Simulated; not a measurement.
**C₄H₆O: up Jacob's ladder to CCSD(T)**

Aim: compute C₄H₆O with functionals from several rungs and with coupled cluster. The yardstick is the atomisation energy at the CCSD(T) limit.

Method: functionals in def2-TZVPP, the program's frozen cores in correlated methods; program: unnamed code, Gaussian basis.

Levels to be run: LDA (SPW92), PBE-D4, revPBE-D4, BLYP-D4, r2SCAN-D4, B97M-V, PBE0-D4, B3LYP-D4, r2SCANh-D4, r2SCAN0-D4, HSE06-D4, BHLYP-D4, CAM-B3LYP-D4, LC-ωPBE, ωB97X-V, ωB97M-V, B2PLYP, PBE-QIDH; CCSD(T)/def2-SVP; CCSD(T)/def2-TZVPP; MP2/def2-QZVPP; extrapolation to the limit; RPA on PBE.

### 1 Structure used throughout

The geometry comes from an earlier relaxation with PBE0-D4 in a triple-zeta def2 set; it is a stationary point, not always the lowest conformer.

SMILES `C=COC=C`, 11 atoms, charge 0, spin multiplicity 1.

Atoms are counted from 1 here; the program's logs count them from 0.

Bond lengths: C1–C2 1.326 Å, C1–H6 1.082 Å, C1–H7 1.081 Å, C2–O3 1.356 Å, C2–H8 1.084 Å, O3–C4 1.361 Å, C4–C5 1.322 Å, C4–H9 1.087 Å, C5–H10 1.083 Å, C5–H11 1.081 Å. Angles: C2–C1–H6 123.1°, C2–C1–H7 118.8°, H6–C1–H7 118.1°, C1–C2–O3 127.2°, C1–C2–H8 122.6°, O3–C2–H8 110.2°, C2–O3–C4 118.1°, O3–C4–C5 121.8°, O3–C4–H9 114.6°, C5–C4–H9 123.5°, C4–C5–H10 121.5°, C4–C5–H11 119.6°, H10–C5–H11 118.9°.

### 2 LDA

This LDA is Slater exchange with PW92 correlation.

in.yaml reads:

```yaml
crystal:
  periodic: [false, false, false]
  atoms:
    - {symbol: C, position_ang: [-0.558239, 1.369401, 1.161441]}
    - {symbol: C, position_ang: [-0.981682, 0.117219, 1.051519]}
    - {symbol: O, position_ang: [-0.501851, -0.840160, 0.219929]}
    - {symbol: C, position_ang: [0.257440, -0.446861, -0.838997]}
    - {symbol: C, position_ang: [1.214977, -1.213453, -1.331721]}
    - {symbol: H, position_ang: [0.272183, 1.764556, 0.591578]}
    - {symbol: H, position_ang: [-1.047738, 2.024772, 1.867949]}
    - {symbol: H, position_ang: [-1.784450, -0.283657, 1.659145]}
    - {symbol: H, position_ang: [-0.024780, 0.511564, -1.267137]}
    - {symbol: H, position_ang: [1.475160, -2.158367, -0.871979]}
    - {symbol: H, position_ang: [1.744382, -0.901916, -2.221129]}
basis:
  gaussian: {orbitals: def2-TZVPP}
hamiltonian: {xc: lda}
output: {orbitals: {seedname: orbitals}}
```

Command:

```bash
$ dft run in.yaml --threads 4 --pin off --events-out ev --progress --plain --max-ram 10444MiB
```

Further steps of the session: PBE-D4 (GGA); revPBE-D4 (GGA); BLYP-D4 (GGA); r2SCAN-D4 (meta-GGA); B97M-V (meta-GGA); B3LYP-D4 (hybrid); r2SCANh-D4 (hybrid); r2SCAN0-D4 (hybrid); HSE06-D4 (hybrid); BHLYP-D4 (hybrid); CAM-B3LYP-D4 (range-separated); LC-ωPBE (range-separated); ωB97X-V (range-separated); ωB97M-V (range-separated); B2PLYP (double hybrid); PBE-QIDH (double hybrid); CCSD(T) in def2-SVP; CCSD(T) in def2-TZVPP; MP2 in def2-QZVPP; RPA on PBE orbitals.

Before running them: what should the planned runs give, taken together? Wanted: atomisation energy, CCSD(T)/CBS; farthest beyond LDA; mean size of error, GGA; mean size of error, meta-GGA; mean size of error, hybrid; mean size of error, range-separated; mean size of error, double hybrid; gap, smallest and largest; T1 diagnostic.

The runs gave:

| quantity | value |
| --- | --- |
| atomisation energy, CCSD(T)/CBS | 1101.4 kcal/mol |
| functionals within 5.5 kcal/mol (0.5 %) | B97M-V, B3LYP-D4, r2SCANh-D4, LC-ωPBE, ωB97X-V, ωB97M-V, PBE-QIDH |
| farthest beyond LDA | PBE-D4 (+37.6 kcal/mol) |
| mean size of error, GGA | 17.7 kcal/mol |
| mean size of error, meta-GGA | 5.5 kcal/mol |
| mean size of error, hybrid | 12.9 kcal/mol |
| mean size of error, range-separated | 3.6 kcal/mol |
| mean size of error, double hybrid | 4.4 kcal/mol |
| gap, smallest and largest | 4.52 eV (LDA (SPW92)), 11.67 eV (LC-ωPBE) |
| T1 diagnostic | 0.0130 |
| triples share of the correlation energy | 4.3 % |

**Reading.** The LDA atomisation energy is off by 176.4 kcal/mol (16 %): it overbinds. PBE-D4 is off by +37.6 kcal/mol. Double hybrids carry the basis error of their MP2 part in triple zeta, and no dispersion term here, so their miss is partly the set-up's. The rungs range-separated, double hybrid, meta-GGA miss on average by less than the doubt on the reference (5.5 kcal/mol), so they tie. The reference freezes the cores and leaves out relativity and excitations past (T), so misses under about 5.5 kcal/mol can't be ranked. Hartree-Fock recovers 73 % of the binding; the rest is correlation. CCSD(T) in def2-SVP is off by -45.4 kcal/mol, so the small basis spoils what the method gains. Orbital gaps span 4.5 to 11.7 eV; exact exchange widens them. Against the measured enthalpy of formation, CCSD(T)/CBS is off by +3.6 kcal/mol and PBE-D4 by -34.0 kcal/mol. Left out at every level are anharmonicity, which would lower the calculated values a little, and the spin-orbit lowering of the C, O atoms, which would raise them a little; core-valence correlation, missing in the reference, would lower it.

**Sources of the measured values.**

CRC Handbook of Chemistry and Physics reports, for the gas of C4H6O at 298.15 K: enthalpy of formation -13.6 kJ/mol.

Run times: 23 of the runs behind this (inputs of 11 atoms) took 0.6 to 62 s of wall time each (median 1.9 s), on 4 threads of Intel Xeon 6975P-C. Of these: revPBE-D4/def2-TZVPP single point, 0.85 s; PBE-D4/def2-TZVPP single point, 1.1 s; r2SCAN0-D4/def2-TZVPP single point, 1.6 s; r2SCAN-D4/def2-TZVPP single point, 1.9 s; wB97M-V/def2-TZVPP single point, 3.9 s; PBE0-D4/def2-TZVP vibrational analysis, 62 s. The times give a sense of scale, and aren't a controlled comparison. The hosts were shared, and the program was a development build.
